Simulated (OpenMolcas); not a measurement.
# C5H6 (2-methyl-1-buten-3-yne) at HF/3-21G

Aim: the vertical electron affinity of C5H6 (2-methyl-1-buten-3-yne) at HF/3-21G, from 2 runs. 

The calculation is run with OpenMolcas 26.06.

**Experimental background.**

From NIST CCCBDB, for the gas: dipole moment 0.51 D.

The results are compared with them further down.

## Step 1: Starting point

C5H6: 11 atoms, total charge 0, spin state singlet. SMILES: `C#CC(=C)C`. Geometry: relaxed at PBE0-D4/def2-TZVP.

Bond lengths: C1–C2 1.203 Å, C2–C3 1.426 Å, C3–C4 1.335 Å, C3–C5 1.500 Å, C1–H6 1.064 Å, C4–H7 1.084 Å, C4–H8 1.082 Å, C5–H9 1.093 Å, C5–H10 1.093 Å, C5–H11 1.090 Å. Some angles: C1–C2–C3 177.6°, C2–C3–C4 120.8°, C2–C3–C5 116.1°, C4–C3–C5 123.1°, C2–C1–H6 179.2°, C3–C4–H7 120.7°, C3–C4–H8 121.4°, C3–C5–H9 110.6°, C3–C5–H10 110.6°, C3–C5–H11 110.8°.

## Step 2: The energy at HF/3-21G

coord.xyz

```xyz
11

C     -1.345100     1.765600     1.023600
C     -0.786700     0.836000     0.502900
C     -0.073000    -0.237900    -0.105500
C     -0.718400    -1.309500    -0.570900
C      1.416500    -0.080200    -0.182900
H     -1.852900     2.580700     1.482100
H     -0.174900    -2.125300    -1.033200
H     -1.795300    -1.393800    -0.500600
H      1.842600     0.040200     0.816500
H      1.678700     0.815000    -0.752400
H      1.874100    -0.947800    -0.659100
```

job.input

```
&GATEWAY
BasLib=$CurrDir
Coord=coord.xyz
Basis=3-21G
Group=NoSym
&SEWARD
&SCF
PrOrbitals=0
```

The basis set 3-21G is read from a file made from the Basis Set Exchange's data (not shown).

Run with:

```console
$ export MOLCAS_MEM=1860
$ pymolcas job.input > job.log
```

Log (excerpt; [...] marks lines left out):

```text
--- Start Module: gateway ---
[...]
--- Stop Module: gateway /rc=_RC_ALL_IS_WELL_ ---
--- Start Module: seward ---
[...]
      Basis functions           57
--- Stop Module: seward /rc=_RC_ALL_IS_WELL_ ---
--- Start Module: scf ---
[...]
       Convergence after  12 Iterations
[...]
::    Total SCF energy                               -191.6774585996
[...]
      Total spin, S                                     0.0000000000
[...]
      Total electronic charge=   36.000000
      Total            charge=   -0.000000
[...]
      Dipole Moment (debye):
      Origin of the operator (angstrom)=   -0.2498    0.1612    0.1114
                   X=  3.8286E-01               Y= -1.9966E-01               Z= -1.3974E-01           Total=  4.5384E-01
      Quadrupole Moment (debye*angstrom):
[...]
--- Stop Module: scf /rc=_RC_ALL_IS_WELL_ ---
[...]
```

Run time: 2.1 s. Hardware: 1 thread of Arm Neoverse V2, shared host; peak memory 0.39 GiB.

## Step 3: The doublet anion at the same level

coord.xyz is that of step 2.

job.inp

```
&GATEWAY
 BasLib = $CurrDir
 Coord = coord.xyz
 Basis = 3-21G
 Group = NoSym

&SEWARD

&SCF
 UHF
 Charge = -1
 Spin = 2
 PrOrbitals = 0
```

The basis set 3-21G is read from a file made from the Basis Set Exchange's data (not shown).

Run with:

```console
$ export MOLCAS_MEM=1860
$ pymolcas job.inp > job.log
```

Log (excerpt; [...] marks lines left out):

```text
--- Start Module: gateway ---
[...]
--- Stop Module: gateway /rc=_RC_ALL_IS_WELL_ ---
--- Start Module: seward ---
[...]
      Basis functions           57
--- Stop Module: seward /rc=_RC_ALL_IS_WELL_ ---
--- Start Module: scf ---
[...]
       Convergence after  22 Iterations
[...]
::    Total SCF energy                               -191.5798923217
[...]
      Total spin, S                                     0.5267724880
[...]
      Total electronic charge=   37.000000
      Total            charge=   -1.000000
[...]
      Dipole Moment (debye):
      Origin of the operator (angstrom)=   -0.2498    0.1612    0.1114
                   X=  1.6929E+00               Y=  6.0701E-01               Z=  1.2457E-01           Total=  1.8027E+00
      Center of Charge (angstrom)
[...]
--- Stop Module: scf /rc=_RC_ALL_IS_WELL_ ---
[...]
```

Wall time 2.9 s (1 thread of Arm Neoverse V2, shared host); peak memory 0.39 GiB.

## Step 4: Results

Level: HF/3-21G.

```
                                         quantity          value
                       singlet C5H6: total energy  -191.67746 Eh
                      singlet C5H6: dipole moment         0.45 D
                        singlet C5H6: HOMO energy       -9.10 eV
                        singlet C5H6: LUMO energy        3.64 eV
                      singlet C5H6: HOMO–LUMO gap       12.74 eV
                      doublet anion: total energy  -191.57989 Eh
doublet anion: HOMO energy (highest over α and β)        1.65 eV
 doublet anion: LUMO energy (lowest over α and β)       11.12 eV
                              doublet anion: ⟨S²⟩          0.804
vertical electron affinity (to the doublet anion)      -2.655 eV
```

What this shows: The anion lies 2.65 eV (256 kJ/mol) above the neutral: the electron isn't bound at this level, and such a value depends on the basis. Without diffuse functions anions come out too high. Hartree–Fock misses the correlation that binds many anions. Mulliken charges (singlet C5H6) run from -0.59 on C5 to +0.34 on H6; they depend strongly on the basis. At HF/3-21G: The measured dipole moment is 0.51 D (NIST CCCBDB); the computed value is 0.06 D (11 %) too low. The HOMO (doublet anion) lies at positive energy, 1.65 eV: the electron is unbound at this level or held by a compact basis; values depend on the basis.
